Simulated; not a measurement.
**NH₃S (triplet): correlated methods under varied settings at distance N1–H4 along a hydrogen transfer = 1.191 Å**

Aim: run NH₃S (triplet) at one geometry under a spread of methods and options, and see what each costs and gives.

Method: the settings change from run to run; program: unnamed code, Gaussian basis.

9 further runs of the same task are left out: 1 for a mislabelled method, 8 that didn't finish.

**1. The system**

The geometry derives from fragments relaxed apart (PBE0/def2-TZVP) and kept rigid, so it is no stationary point. A hydrogen atom is moved between rigid fragments.

5 atoms, charge 0, spin multiplicity 3.

Atoms are counted from 1 here; the program's logs count them from 0.

Bond lengths: N1–H2 1.012 Å, N1–H3 1.012 Å, N1–H4 1.191 Å. Angles: H2–N1–H3 107.1°, H2–N1–H4 107.1°, H3–N1–H4 107.1°.

**2. MP2 on UHF/cc-pVDZ**

Input file in.yaml:

```yaml
crystal:
  periodic: [false, false, false]
  atoms:
    - {symbol: N, position_ang: [-1.982692, -0.011611, -0.018071]}
    - {symbol: H, position_ang: [-2.279971, 0.956222, -0.018071]}
    - {symbol: H, position_ang: [-2.279971, -0.413910, 0.862188]}
    - {symbol: H, position_ang: [-0.791692, -0.011611, -0.018072]}
    - {symbol: S, position_ang: [1.034308, -0.011610, -0.018072]}
basis:
  gaussian: {orbitals: cc-pVDZ}
magnetization: {spin_polarized: true, initial_magnetization: 2}
correlation: {method: mp2, electrons: all}
accuracy: high
```

On the command line:

```bash
> dft run in.yaml --threads 1 --pin off --events-out ev --progress --plain --max-ram 2393MiB
```

The program printed:

```text
Functional definition: HF
  name "HF"
  cite "Fock, Z. Phys. 61, 126 (1930) doi:10.1007/BF01340294"
  parent pbe
  exchange = exact_x
  correlation = 0
992 factors; integrals over basis functions are off by at most 3.7e-9 eV
mean field evaluation 1: about -12341.7938 eV, gradient 2.2e1 eV
mean field evaluation 2: about -12341.8229 eV, gradient 2.2e1 eV
mean field evaluation 4: about -12344.2145 eV, gradient 2.2e0 eV
mean field evaluation 8: about -12344.3064 eV, gradient 2.1e-1 eV
mean field evaluation 16: about -12344.3856 eV, gradient 1.5e0 eV
mean field evaluation 32: about -12344.4720 eV, gradient 5.5e-1 eV
mean field evaluation 64: about -12343.8883 eV, gradient 7.7e0 eV
mean field evaluation 96: about -12339.4187 eV, gradient 2.0e1 eV
mean field evaluation 128: about -12344.4854 eV, gradient 7.4e-2 eV
mean field evaluation 160: about -12344.2844 eV, gradient 1.6e0 eV
mean field evaluation 192: about -12344.3817 eV, gradient 1.4e0 eV
mean field evaluation 224: about -12344.3144 eV, gradient 1.4e-1 eV
mean field evaluation 256: about -12344.2767 eV, gradient 6.0e-1 eV
mean field evaluation 288: about -12344.2857 eV, gradient 8.8e-2 eV
mean field evaluation 320: about -12344.2785 eV, gradient 3.5e-1 eV
mean field -12344.49733903 eV, -453.6519098085 hartree, gradient 2.5e-8 eV, S^2 2.028127; 13 other end points of the search recorded, 0 dependent functions left out
reference -12344.49733903 eV, -453.6519098085 hartree; 14, 12 occupied and 33, 35 virtual orbitals, 992 factors
second order -7.89901260 eV of doubles, -0.00000000 eV of singles
Total energy: -12352.39635163 eV, -453.9421931674 hartree
```

It took 5.5 s on 1 thread of Arm Neoverse V2, shared host.

From the report: ⟨S²⟩ of the determinant 2.028 (pure triplet: 2.00).

**3. HF/cc-pVDZ**

Edit in.yaml of step 2 so:

```diff
@@ -11,3 +11,4 @@
 magnetization: {spin_polarized: true, initial_magnetization: 2}
-correlation: {method: mp2, electrons: all}
+hamiltonian: {xc: hf}
 accuracy: high
+output: {orbitals: {seedname: orbitals}}
```

The command is unchanged.

The program printed:

```text
Functional definition: HF
  name "HF"
  cite "Fock, Z. Phys. 61, 126 (1930) doi:10.1007/BF01340294"
  parent pbe
  exchange = exact_x
  correlation = 0
992 factors; integrals over basis functions are off by at most 3.7e-9 eV
mean field evaluation 1: about -12341.7938 eV, gradient 2.2e1 eV
mean field evaluation 2: about -12341.8229 eV, gradient 2.2e1 eV
mean field evaluation 4: about -12344.2145 eV, gradient 2.2e0 eV
mean field evaluation 8: about -12344.3064 eV, gradient 2.1e-1 eV
mean field evaluation 16: about -12344.3856 eV, gradient 1.5e0 eV
mean field evaluation 32: about -12344.4720 eV, gradient 5.5e-1 eV
mean field evaluation 64: about -12339.1910 eV, gradient 2.0e1 eV
mean field evaluation 96: about -12344.3638 eV, gradient 2.6e-1 eV
mean field evaluation 128: about -12343.0513 eV, gradient 1.5e0 eV
mean field evaluation 160: about -12344.4177 eV, gradient 2.4e-1 eV
mean field evaluation 192: about -12344.4508 eV, gradient 6.8e-1 eV
mean field -12344.49733903 eV, -453.6519098085 hartree, gradient 2.5e-8 eV, S^2 2.028127; 3 other end points of the search recorded, 0 dependent functions left out
reference -12344.49733903 eV, -453.6519098085 hartree; 14, 12 occupied and 33, 35 virtual orbitals, 992 factors
Total energy: -12344.49733903 eV, -453.6519098085 hartree
```

It took 1.8 s on 1 thread of Arm Neoverse V2, shared host.

From the report: ⟨S²⟩ of the determinant 2.028 (pure triplet: 2.00).

**4. BCCD(T) on ROHF/cc-pVDZ**

Edit in.yaml of step 3 so:

```diff
@@ -10,5 +10,6 @@
   gaussian: {orbitals: cc-pVDZ}
-magnetization: {spin_polarized: true, initial_magnetization: 2}
-hamiltonian: {xc: hf}
+magnetization: {spin_polarized: false, initial_magnetization: 2}
+correlation: {method: bccd_t, electrons: outside_noble_gas}
 accuracy: high
-output: {orbitals: {seedname: orbitals}}
+scf: {omitted_lower_state_checks: [cluster_reference]}
+output: {forces: true}
```

Launched as before.

The program printed:

```text
Functional definition: HF
  name "HF"
  cite "Fock, Z. Phys. 61, 126 (1930) doi:10.1007/BF01340294"
  parent pbe
  exchange = exact_x
  correlation = 0
these checks for a lower state are left out or cut short: cluster_reference
992 factors; integrals over basis functions are off by at most 3.7e-9 eV
mean field evaluation 1: about -12341.4736 eV, gradient 3.2e1 eV
mean field evaluation 2: about -12341.5021 eV, gradient 3.2e1 eV
mean field evaluation 4: about -12343.3180 eV, gradient 1.7e1 eV
mean field evaluation 8: about -12344.1552 eV, gradient 4.1e-1 eV
mean field evaluation 16: about -12344.1623 eV, gradient 7.6e-2 eV
mean field evaluation 32: about -12344.2860 eV, gradient 8.4e-9 eV
mean field evaluation 64: about -12344.2742 eV, gradient 1.1e0 eV
mean field evaluation 96: about -12344.2860 eV, gradient 7.7e-9 eV
mean field evaluation 128: about -12344.3101 eV, gradient 1.8e-2 eV
mean field evaluation 160: about -12344.2860 eV, gradient 5.7e-3 eV
mean field evaluation 192: about -12344.2860 eV, gradient 7.5e-6 eV
mean field evaluation 224: about -12344.2860 eV, gradient 2.1e-6 eV
mean field evaluation 256: about -12344.1645 eV, gradient 3.8e-1 eV
mean field -12344.31077430 eV, -453.6450536811 hartree, gradient 6.6e-8 eV, S^2 2.000000; 15 other end points of the search recorded, 0 dependent functions left out
6 core orbitals not correlated: weight in the atoms' cores, before any rotation towards them, 1.000 or more for the frozen orbitals, at most 0.000 for the correlated occupied ones
reference -12344.31077430 eV, -453.6450536811 hartree; 8, 6 occupied and 33, 35 virtual orbitals, 992 factors
second order -7.78681555 eV of doubles, -0.09398944 eV of singles
cycle   1  -8.53024548 eV  change   -6.5e-1 eV  update   6.4e-2
cycle   2  -8.76540316 eV  change   -2.4e-1 eV  update   2.3e-2
cycle   3  -8.80527440 eV  change   -4.0e-2 eV  update   1.6e-2
cycle   4  -8.80690172 eV  change   -1.6e-3 eV  update   1.0e-2
cycle   5  -8.80437459 eV  change    2.5e-3 eV  update   7.1e-3
cycle   6  -8.79966291 eV  change    4.7e-3 eV  update   3.4e-3
cycle   7  -8.79859244 eV  change    1.1e-3 eV  update   1.4e-3
cycle   8  -8.79896353 eV  change   -3.7e-4 eV  update   7.3e-4
cycle   9  -8.79922231 eV  change   -2.6e-4 eV  update   2.8e-4
cycle  10  -8.79917056 eV  change    5.2e-5 eV  update   1.3e-4
cycle  11  -8.79920647 eV  change   -3.6e-5 eV  update   5.7e-5
cycle  12  -8.79924002 eV  change   -3.4e-5 eV  update   3.4e-5
cycle  13  -8.79922711 eV  change    1.3e-5 eV  update   1.6e-5
cycle  14  -8.79922508 eV  change    2.0e-6 eV  update   7.3e-6
cycle  15  -8.79922012 eV  change    5.0e-6 eV  update   2.5e-6
cycle  16  -8.79921967 eV  change    4.4e-7 eV  update   8.5e-7
cycle  17  -8.79922031 eV  change   -6.4e-7 eV  update   3.5e-7
cycle  18  -8.79922064 eV  change   -3.3e-7 eV  update   1.8e-7
cycle  19  -8.79922071 eV  change   -7.5e-8 eV  update   7.4e-8
cycle  20  -8.79922071 eV  change   -3.4e-9 eV  update   2.6e-8
cycle  21  -8.79922060 eV  change    1.1e-7 eV  update   7.8e-8
cycle  22  -8.79922057 eV  change    2.6e-8 eV  update   2.3e-8
cycle  23  -8.79922057 eV  change    4.8e-9 eV  update   7.3e-9
cycle  24  -8.79922057 eV  change    2.0e-9 eV  update   2.9e-9
cycle  25  -8.79922057 eV  change  -1.3e-10 eV  update   1.1e-9
perturbative correction -0.19529881 eV, -0.0071770988 hartree
the calculation of the forces begins
mean field evaluation 288: about -12344.3108 eV, gradient 6.6e-8 eV
Total energy: -12353.30529367 eV, -453.9755961714 hartree
Atom 0 at    -1.982692    -0.011611    -0.018071 Å, force     3.054648    -0.765803    -1.191982 eV/Å
Atom 1 at    -2.279971     0.956222    -0.018071 Å, force     0.115070     0.714907     0.209820 eV/Å
Atom 2 at    -2.279971    -0.413910     0.862188 Å, force     0.115070    -0.106331     0.737435 eV/Å
Atom 3 at    -0.791692    -0.011611    -0.018072 Å, force    -3.965316     0.125060     0.194660 eV/Å
Atom 4 at     1.034308    -0.011610    -0.018072 Å, force     0.680528     0.032167     0.050067 eV/Å
Dipole moment:    -0.023625     0.165043     0.256891 e Å
Checks for a lower state left out: cluster_reference
```

Wall time 16 s (1 thread of Arm Neoverse V2, shared host); peak memory 0.36 GiB.

From the report: correlation -8.9945 eV; largest double amplitude 0.04.

**5. CCSD(T) on ROHF/cc-pVDZ**

Edit in.yaml of step 4 so:

```diff
@@ -11,5 +11,4 @@
 magnetization: {spin_polarized: false, initial_magnetization: 2}
-correlation: {method: bccd_t, electrons: outside_noble_gas}
+correlation: {method: ccsd_t, electrons: valence}
 accuracy: high
-scf: {omitted_lower_state_checks: [cluster_reference]}
-output: {forces: true}
+scf: {lower_state_search: full}
```

Same command.

The program printed:

```text
Functional definition: HF
  name "HF"
  cite "Fock, Z. Phys. 61, 126 (1930) doi:10.1007/BF01340294"
  parent pbe
  exchange = exact_x
  correlation = 0
992 factors; integrals over basis functions are off by at most 3.7e-9 eV
mean field evaluation 1: about -12341.4736 eV, gradient 3.2e1 eV
mean field evaluation 2: about -12341.5021 eV, gradient 3.2e1 eV
mean field evaluation 4: about -12343.3180 eV, gradient 1.7e1 eV
mean field evaluation 8: about -12344.1552 eV, gradient 4.1e-1 eV
mean field evaluation 16: about -12344.1623 eV, gradient 7.6e-2 eV
mean field evaluation 32: about -12344.2860 eV, gradient 8.4e-9 eV
mean field evaluation 64: about -12344.1620 eV, gradient 1.6e-1 eV
mean field evaluation 96: about -12344.3011 eV, gradient 1.3e0 eV
mean field evaluation 128: about -12344.2860 eV, gradient 5.7e-3 eV
mean field evaluation 160: about -12344.1749 eV, gradient 1.0e0 eV
mean field evaluation 192: about -12344.2936 eV, gradient 1.2e0 eV
mean field evaluation 224: about -12344.2860 eV, gradient 8.7e-7 eV
mean field evaluation 256: about -12340.9914 eV, gradient 1.6e1 eV
mean field evaluation 288: about -12278.9643 eV, gradient 5.1e1 eV
mean field evaluation 320: about -12344.2824 eV, gradient 2.7e-1 eV
mean field evaluation 352: about -12344.2522 eV, gradient 8.2e-1 eV
mean field evaluation 384: about -12344.1128 eV, gradient 1.4e0 eV
mean field evaluation 416: about -12340.0811 eV, gradient 2.5e1 eV
mean field evaluation 448: about -12344.2919 eV, gradient 1.9e0 eV
mean field evaluation 480: about -12344.2804 eV, gradient 6.0e-1 eV
mean field evaluation 512: about -12341.3673 eV, gradient 8.7e0 eV
mean field evaluation 544: about -12344.1541 eV, gradient 2.2e-3 eV
mean field evaluation 576: about -12344.2781 eV, gradient 1.4e-1 eV
mean field evaluation 608: about -12339.2928 eV, gradient 3.1e1 eV
mean field evaluation 640: about -12337.4249 eV, gradient 3.1e1 eV
mean field evaluation 672: about -12344.3107 eV, gradient 8.5e-2 eV
mean field evaluation 704: about -12344.1541 eV, gradient 1.4e-3 eV
mean field evaluation 736: about -12333.0295 eV, gradient 4.3e1 eV
mean field evaluation 768: about -12344.3108 eV, gradient 9.8e-4 eV
mean field evaluation 800: about -12340.4998 eV, gradient 1.8e1 eV
mean field evaluation 832: about -12334.5689 eV, gradient 1.6e-3 eV
mean field -12344.31077430 eV, -453.6450536811 hartree, gradient 6.6e-8 eV, S^2 2.000000; 22 other end points of the search recorded, 0 dependent functions left out
mean field evaluation 864: about -12344.4723 eV, gradient 6.1e-4 eV
mean field evaluation 896: about -12344.4772 eV, gradient 1.5e0 eV
mean field evaluation 928: about -12344.4723 eV, gradient 5.0e-3 eV
mean field evaluation 960: about -12344.4836 eV, gradient 1.2e0 eV
determinant -12344.31077430 eV, -453.6450536811 hartree, with singles and doubles -12353.11630247 eV, -453.9686508728 hartree
determinant -12344.28597176 eV, -453.6441422046 hartree, with singles and doubles -12353.08843087 eV, -453.9676266105 hartree
determinant -12344.15413286 eV, -453.6392972144 hartree, with singles and doubles -12352.85978214 eV, -453.9592239245 hartree
determinant -12344.31077430 eV, -453.6450536811 hartree, with singles and doubles -12353.11767899 eV, -453.9687014591 hartree
determinant -12344.28597176 eV, -453.6441422046 hartree, with singles and doubles -12353.09116069 eV, -453.9677269294 hartree
determinant -12344.15413286 eV, -453.6392972144 hartree, with singles and doubles -12352.85868369 eV, -453.9591835571 hartree
6 core orbitals not correlated: weight in the atoms' cores, before any rotation towards them, 1.000 or more for the frozen orbitals, at most 0.000 for the correlated occupied ones
reference -12344.31077430 eV, -453.6450536811 hartree; 8, 6 occupied and 33, 35 virtual orbitals, 992 factors
second order -7.78681555 eV of doubles, -0.09398944 eV of singles
cycle   1  -8.80690570 eV  change   -1.0e-6 eV  update   2.3e-6
cycle   2  -8.80690656 eV  change   -8.5e-7 eV  update   1.9e-6
cycle   3  -8.80690702 eV  change   -4.6e-7 eV  update   1.2e-6
cycle   4  -8.80690638 eV  change    6.4e-7 eV  update   4.1e-7
cycle   5  -8.80690615 eV  change    2.3e-7 eV  update   1.6e-7
cycle   6  -8.80690625 eV  change   -1.0e-7 eV  update   7.5e-8
cycle   7  -8.80690630 eV  change   -5.3e-8 eV  update   3.8e-8
cycle   8  -8.80690633 eV  change   -3.3e-8 eV  update   2.9e-8
cycle   9  -8.80690586 eV  change    4.7e-7 eV  update   8.9e-8
cycle  10  -8.80690585 eV  change    9.1e-9 eV  update   2.8e-8
cycle  11  -8.80690584 eV  change    1.2e-8 eV  update   1.5e-8
cycle  12  -8.80690584 eV  change   -6.7e-9 eV  update   1.0e-8
cycle  13  -8.80690584 eV  change   3.0e-10 eV  update   5.5e-9
cycle  14  -8.80690584 eV  change  -6.9e-10 eV  update   2.3e-9
cycle  15  -8.80690585 eV  change  -7.0e-10 eV  update  7.5e-10
perturbative correction -0.18701511 eV, -0.0068726784 hartree
Total energy: -12353.30469525 eV, -453.9755741799 hartree
```

It took 15 s on 1 thread of Arm Neoverse V2, shared host.

From the report: correlation -8.9939 eV; T1 0.024; largest double amplitude 0.04.

(Continued in part 2 of 2.)
